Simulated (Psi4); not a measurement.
**U-revPBE/cc-pVTZ run of NO2 (nitrogen dioxide)**

What is the energy change on altering one bond length of NO2 (nitrogen dioxide) at U-revPBE/cc-pVTZ? 

The calculation is run with Psi4 1.11.

2 further runs of the same task are left out: 2 set aside as unsound or not needed.

**The experiment to reproduce.**

NIST CCCBDB quotes, for the gas: dipole moment 0.32 D.

How close the calculation comes is told below.

## (1) Starting point

The species is NO2 (3 atoms), meant as a doublet with charge 0. SMILES: `[O]N=O`. Geometry: relaxed at PBE0-D4/def2-TZVP.

Bond lengths: O1–N2 1.183 Å, N2–O3 1.183 Å. Angles: O1–N2–O3 134.8°.

## (2) The energy at U-revPBE/cc-pVTZ

run.py reads:

```python
import psi4

psi4.set_memory(2200000000)
psi4.set_num_threads(1)
psi4.set_output_file('output.dat', False)

mol = psi4.geometry("""
0 2
O      0.209760    -1.082190     0.000620
N     -0.265470    -0.009110    -0.145890
O      0.055690     1.091300     0.145270
symmetry c1
""")

psi4.set_options({
    'basis': 'cc-pVTZ',
    'reference': 'uks',
    'puream': True,
    'e_convergence': 1e-09,
    'd_convergence': 1e-08,
    'scf_type': 'pk',
    'dft_radial_points': 99,
    'dft_spherical_points': 590,
    'maxiter': 100,
})

energy_value, wavefunction = psi4.energy('revpbe', molecule=mol, return_wfn=True)
psi4.oeprop(wavefunction, 'DIPOLE', 'MULLIKEN_CHARGES', 'WIBERG_LOWDIN_INDICES', title='REVPBE')
print(f'revpbe energy: {energy_value:.10f} Eh')
for k, v in sorted(psi4.core.scalar_variables().items()):
    print(f'{k:45s} {v:18.10f}')
```

On the command line:

```bash
python run.py
```

output.dat:

```text
Psi4 1.11 release

   => Loading Basis Set <=

    Name: CC-PVTZ
    Role: ORBITAL
    Keyword: BASIS

         ---------------------------------------------------------
                                   SCF
                              UKS Reference
                        1 Threads,   2098 MiB Core
         ---------------------------------------------------------

  ==> Geometry <==

    Molecular point group: c1
    Full point group: Cs

    Geometry (in Angstrom), charge = 0, multiplicity = 2:

       Center              X                  Y                   Z               Mass
    ------------   -----------------  -----------------  -----------------  -----------------
         O            0.171293286341    -1.087194269059     0.000000000000    15.994914619570
         N           -0.316027428179    -0.009545003017    -0.000000000000    14.003074004430
         O            0.105379366779     1.095550636492     0.000000000000    15.994914619570

  Running in c1 symmetry.

  Rotational constants: A =      8.37623  B =      0.44202  C =      0.41986 [cm^-1]
  Rotational constants: A = 251113.09708  B =  13251.45142  C =  12587.21347 [MHz]
  Nuclear repulsion =   65.620562169471725

  Charge       = 0
  Multiplicity = 2
  Electrons    = 23
  Nalpha       = 12
  Nbeta        = 11

  ==> Algorithm <==

  SCF Algorithm Type is PK.
  DIIS enabled.
  MOM disabled.
  Fractional occupation disabled.
  Guess Type is SAD.
  Energy threshold   = 1.00e-09
  Density threshold  = 1.00e-08
  Integral threshold = 1.00e-12

  ==> Primary Basis <==

  Basis Set: CC-PVTZ
    Blend: CC-PVTZ
    Number of shells: 30
    Number of basis functions: 90
    Number of Cartesian functions: 105
    Spherical Harmonics?: true
    Max angular momentum: 3

  ==> DFT Potential <==

   => LibXC <=

    Version 7.1.2

   => Composite Functional: REVPBE <=

    revPBE GGA Exchange-Correlation Functional

    Deriv               =              1
    GGA                 =           TRUE
    Meta                =          FALSE

    Exchange Hybrid     =          FALSE
    MP2 Hybrid          =          FALSE

   => Exchange Functionals <=

    1.0000   XC_GGA_X_PBE_R

   => Correlation Functionals <=

    1.0000     XC_GGA_C_PBE

   => LibXC Density Thresholds  <==

    XC_GGA_C_PBE:  1.00E-12
    XC_GGA_X_PBE_R:  1.00E-15

   => Molecular Quadrature <=

    Radial Scheme          =       TREUTLER
    Pruning Scheme         =           NONE
    Nuclear Scheme         =       TREUTLER

    Blocking Scheme        =         OCTREE
    BS radius alpha        =              1
    Pruning alpha          =              1
    Radial Points          =             99
    Spherical Points       =            590
    Total Points           =         165702
    Total Blocks           =           1300
    Max Points             =            256
    Max Functions          =             90
    Weights Tolerance      =       1.00E-15

  ==> Integral Setup <==

  Using in-core PK algorithm.
   Calculation information:
      Number of atoms:                   3
      Number of AO shells:              30
      Number of primitives:             78
      Number of atomic orbitals:       105
      Number of basis functions:        90

      Integral cutoff                 1.00e-12
      Number of threads:                 1

  Performing in-core PK
  Using 16773120 doubles for integral storage.
  We computed 108255 shell quartets total.
  Whereas there are 108345 unique shell quartets.

  ==> DiskJK: Disk-Based J/K Matrices <==

    J tasked:                  Yes
    K tasked:                   No
    wK tasked:                  No
    Memory [MiB]:             1187
    Schwarz Cutoff:          1E-12

  Cached 100.0% of DFT collocation blocks in 0.377 [GiB].

  Minimum eigenvalue in the overlap matrix is 2.3291767541E-03.
  Reciprocal condition number of the overlap matrix is 5.2138242155E-04.
    Using symmetric orthogonalization.

  ==> Pre-Iterations <==

  SCF Guess: Superposition of Atomic Densities via on-the-fly atomic UHF (no occupation information).

   -------------------------
    Irrep   Nso     Nmo
   -------------------------
     A         90      90
   -------------------------
    Total      90      90
   -------------------------

  ==> Iterations <==

                        Total Energy        Delta E     RMS |[F,P]|

   @UKS iter SAD:  -204.99952944086363   -2.05000e+02   0.00000e+00
   @UKS iter   1:  -205.03615954376369   -3.66301e-02   5.70826e-03 DIIS/ADIIS
   @UKS iter   2:  -204.87225196899334    1.63908e-01   9.59721e-03 DIIS/ADIIS
   @UKS iter   3:  -205.10122708237824   -2.28975e-01   2.38897e-03 DIIS/ADIIS
   @UKS iter   4:  -205.11858176515929   -1.73547e-02   2.96510e-04 DIIS/ADIIS
   @UKS iter   5:  -205.11884401313256   -2.62248e-04   4.31790e-05 DIIS
   @UKS iter   6:  -205.11884870105541   -4.68792e-06   7.85219e-06 DIIS
   @UKS iter   7:  -205.11884772440300    9.76652e-07   1.93288e-05 DIIS
   @UKS iter   8:  -205.11884885585235   -1.13145e-06   3.42680e-06 DIIS
   @UKS iter   9:  -205.11884889181096   -3.59586e-08   1.20330e-07 DIIS
   @UKS iter  10:  -205.11884889185956   -4.86011e-11   1.80746e-08 DIIS
   @UKS iter  11:  -205.11884889186052   -9.66338e-13   3.31932e-09 DIIS
  Energy and wave function converged.

  ==> Post-Iterations <==

   Electrons on quadrature grid:
      Nalpha   =   11.9999999902 ; deviation = -9.839e-09
      Nbeta    =   10.9999999855 ; deviation = -1.450e-08
      Ntotal   =   22.9999999757 ; deviation = -2.433e-08

   @Spin Contamination Metric:   1.684206033E-03
   @S^2 Expected:                7.500000000E-01
   @S^2 Observed:                7.516842060E-01
   @S   Expected:                5.000000000E-01
   @S   Observed:                5.000000000E-01

    Orbital Energies [Eh]
    ---------------------

    Alpha Occupied:

       1A    -18.865245     2A    -18.865239     3A    -14.218678
       4A     -1.195204     5A     -1.054155     6A     -0.600629
       7A     -0.517005     8A     -0.513681     9A     -0.510197
      10A     -0.335798    11A     -0.323093    12A     -0.221056

    Alpha Virtual:

      13A     -0.110825    14A      0.166301    15A      0.272273
      16A      0.353349    17A      0.376735    18A      0.377814
      19A      0.444427    20A      0.507595    21A      0.538412
      22A      0.556783    23A      0.584709    24A      0.616874
      25A      0.622650    26A      0.865396    27A      0.866232
      28A      1.016416    29A      1.233022    30A      1.246198
      31A      1.268758    32A      1.378625    33A      1.414053
      34A      1.491141    35A      1.512321    36A      1.661846
      37A      1.880115    38A      1.973475    39A      2.083909
      40A      2.108140    41A      2.115048    42A      2.270402
      43A      2.735598    44A      2.781969    45A      3.089267
      46A      3.444138    47A      3.477401    48A      3.486178
      49A      3.574032    50A      3.594492    51A      3.607931
      52A      3.727009    53A      3.812349    54A      3.825401
      55A      4.051162    56A      4.157495    57A      4.187522
      58A      4.247037    59A      4.333825    60A      4.387124
      61A      4.462963    62A      4.532851    63A      4.926229
      64A      4.931720    65A      4.940328    66A      4.957770
      67A      4.964820    68A      5.273649    69A      5.350820
      70A      5.395361    71A      5.414004    72A      5.806081
      73A      6.019333    74A      6.022225    75A      6.064281
      76A      6.079038    77A      6.187168    78A      6.283368
      79A      6.357554    80A      6.383560    81A      6.414255
      82A      6.714518    83A      6.726366    84A      6.742545
      85A      6.899359    86A      7.085609    87A      7.417128
      88A      7.543591    89A     11.939776    90A     13.521809

    Beta Occupied:

       1A    -18.857951     2A    -18.857944     3A    -14.210401
       4A     -1.181055     5A     -1.038308     6A     -0.577628
       7A     -0.507354     8A     -0.494323     9A     -0.481037
      10A     -0.329093    11A     -0.299061

    Beta Virtual:

      12A     -0.165011    13A     -0.095826    14A      0.177243
      15A      0.282456    16A      0.363647    17A      0.384177
      18A      0.403698    19A      0.451796    20A      0.513359
      21A      0.556614    22A      0.559535    23A      0.600504
      24A      0.624453    25A      0.634640    26A      0.883233
      27A      0.883781    28A      1.020513    29A      1.244504
      30A      1.256747    31A      1.280636    32A      1.386375
      33A      1.432703    34A      1.511315    35A      1.522363
      36A      1.676196    37A      1.885847    38A      1.992390
      39A      2.103109    40A      2.120603    41A      2.136227
      42A      2.295479    43A      2.748225    44A      2.823490
      45A      3.094166    46A      3.453122    47A      3.485308
      48A      3.516894    49A      3.603604    50A      3.624685
      51A      3.634228    52A      3.749891    53A      3.829343
      54A      3.831546    55A      4.076588    56A      4.171159
      57A      4.206085    58A      4.283960    59A      4.361173
      60A      4.403804    61A      4.480113    62A      4.568533
      63A      4.942174    64A      4.945541    65A      4.951244
      66A      4.979197    67A      4.985708    68A      5.297606
      69A      5.359793    70A      5.407246    71A      5.434900
      72A      5.839192    73A      6.036487    74A      6.046052
      75A      6.094961    76A      6.105618    77A      6.204174
      78A      6.306035    79A      6.377694    80A      6.413284
      81A      6.421316    82A      6.721783    83A      6.743361
      84A      6.757748    85A      6.910583    86A      7.109112
      87A      7.443964    88A      7.561893    89A     11.955749
      90A     13.539413

    Final Occupation by Irrep:
              A
    DOCC [    11 ]
    SOCC [     1 ]
    NA   [    12 ]
    NB   [    11 ]

  @UKS Final Energy:  -205.11884889186052

   => Energetics <=

    Nuclear Repulsion Energy =             65.6205621694717252
    One-Electron Energy =                -410.1839806653239293
    Two-Electron Energy =                 163.3748835838632090
    DFT Exchange-Correlation Energy =     -23.9303139798715385
    Empirical Dispersion Energy =           0.0000000000000000
    VV10 Nonlocal Energy =                  0.0000000000000000
    Total Energy =                       -205.1188488918605231

  UHF NO Occupations:
  HONO-2 :   10  A 1.9997220
  HONO-1 :   11  A 1.9996680
  HONO-0 :   12  A 1.0000000
  LUNO+0 :   13  A 0.0003320
  LUNO+1 :   14  A 0.0002780
  LUNO+2 :   15  A 0.0001232
  LUNO+3 :   16  A 0.0000482

Computation Completed

Properties will be evaluated at   0.000000,   0.000000,   0.000000 [a0]

Properties computed using the SCF density matrix

 Multipole Moments:

 ------------------------------------------------------------------------------------
     Multipole            Electronic (a.u.)      Nuclear  (a.u.)        Total (a.u.)
 ------------------------------------------------------------------------------------

 L = 1.  Multiply by 2.5417464519 to convert [e a0] to [Debye]
 Dipole X            :         -0.0969607            0.0022473           -0.0947134
 Dipole Y            :         -0.0029363            0.0000679           -0.0028685
 Dipole Z            :          0.0000000            0.0000000            0.0000000
 Magnitude           :                                                    0.0947568

 ------------------------------------------------------------------------------------

	total time  =         10 seconds =       0.17 minutes

Properties will be evaluated at   0.000000,   0.000000,   0.000000 [a0]

Properties computed using the REVPBE density matrix

 Multipole Moments:

 ------------------------------------------------------------------------------------
     Multipole            Electronic (a.u.)      Nuclear  (a.u.)        Total (a.u.)
 ------------------------------------------------------------------------------------

 L = 1.  Multiply by 2.5417464519 to convert [e a0] to [Debye]
 Dipole X            :         -0.0969607            0.0022473           -0.0947134
 Dipole Y            :         -0.0029363            0.0000679           -0.0028685
 Dipole Z            :          0.0000000            0.0000000            0.0000000
 Magnitude           :                                                    0.0947568

 ------------------------------------------------------------------------------------
  Mulliken Charges: (a.u.)
   Center  Symbol    Alpha    Beta     Spin     Total
       1     O     4.19177  3.92641  0.26535 -0.11818
       2     N     3.61646  3.14717  0.46929  0.23637
       3     O     4.19177  3.92641  0.26536 -0.11819

   Total alpha = 12.00000, Total beta = 11.00000, Total charge = -0.00000

  Wiberg Bond Indices using Orthogonal Lowdin Orbitals:

  Total Bond Index:
  Irrep: 1 Size: 3 x 3

                 1                   2                   3

    1     0.00000000000000     2.66742160632792     0.47112591641393
    2     2.66742160632792     0.00000000000000     2.66740910230839
    3     0.47112591641393     2.66740910230839     0.00000000000000

  Alpha Contribution:
  Irrep: 1 Size: 3 x 3

                 1                   2                   3

    1     0.00000000000000     1.30154386884758     0.19267697157106
    2     1.30154386884758     0.00000000000000     1.30153660371054
    3     0.19267697157106     1.30153660371054     0.00000000000000

  Beta Contribution:
  Irrep: 1 Size: 3 x 3

                 1                   2                   3

    1     0.00000000000000     1.36587773748034     0.27844894484287
    2     1.36587773748034     0.00000000000000     1.36587249859784
    3     0.27844894484287     1.36587249859784     0.00000000000000

  Atomic Valences:

 #  #
 Irrep: 1
      1:    3.138547522741854
      2:    5.334830708636307
      3:    3.138535018722320
```

Standard output:

```text
revpbe energy: -205.1188488919 Eh
CURRENT ENERGY                                   -205.1188488919
CURRENT REFERENCE ENERGY                         -205.1188488919
DD SOLVATION ENERGY                                 0.0000000000
DFT FUNCTIONAL TOTAL ENERGY                      -205.1188488919
DFT TOTAL ENERGY                                 -205.1188488919
DFT VV10 ENERGY                                     0.0000000000
DFT XC ENERGY                                     -23.9303139799
GRID ELECTRONS ALPHA                               11.9999999902
GRID ELECTRONS BETA                                10.9999999855
GRID ELECTRONS TOTAL                               22.9999999757
NUCLEAR REPULSION ENERGY                           65.6205621695
ONE-ELECTRON ENERGY                              -410.1839806653
PCM POLARIZATION ENERGY                             0.0000000000
PE ENERGY                                           0.0000000000
SCF ITERATION ENERGY                             -205.1188488919
SCF ITERATIONS                                     11.0000000000
SCF TOTAL ENERGY                                 -205.1188488919
TWO-ELECTRON ENERGY                               163.3748835839
XC GRID RADIAL POINTS                              99.0000000000
XC GRID SPHERICAL POINTS                          590.0000000000
XC GRID TOTAL POINTS                           165702.0000000000
```

Run time: 11 s. Hardware: 1 thread of AMD EPYC 9R45 (Zen 5), shared host; peak memory 0.74 GiB.

(Part 1 of 2 ends here.)
